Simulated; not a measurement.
CoSi$_{2}$ (fluorite or antifluorite type, Fm-3m), plane-wave PAW LDA, all energies at zero smearing, with the estimated change up to a 700 eV cutoff added, with one set of potentials and settings (totals compare only within such a set). Cell of 3 atoms (1 Co, 2 Si): -6281.927 eV.

```json
[
 {"element": "Co", "reference phase": "P6_3/mmc, 2 atoms in the cell, spin-polarised", "E (eV/atom)": "-5062.7766"},
 {"element": "Si", "reference phase": "Fd-3m, 2 atoms in the cell", "E (eV/atom)": "-608.6500"}
]
```

Formation energy per atom, worked out: (-6281.927 − 1×(-5062.7766) − 2×(-608.6500))/3 = -0.617 eV/atom (-60 kJ per mol of atoms), at 0 K, without zero-point energy or fitted corrections.

Measured, for comparison: ΔH_f (eV/atom) -0.36 [room temperature; 298 K; as given in Amanda Wang, Ryan Kingsbury, Matthew McDermott et al., Scientific Reports (2021), doi:10.1038/s41598-021-94550-5] against -0.62. The calculation is for a static lattice.

Symmetry was held in the LDA relaxation; of distortions, only those at the zone centre were tested. The run is not spin-polarised. The references are the lowest solids computed at this level, not always the standard phases.

Potentials: the earlier of the program's two PAW sets. The files were generated under PBE; for other functionals the program regenerates the frozen cores, and for LDA and PBEsol the local potential too.
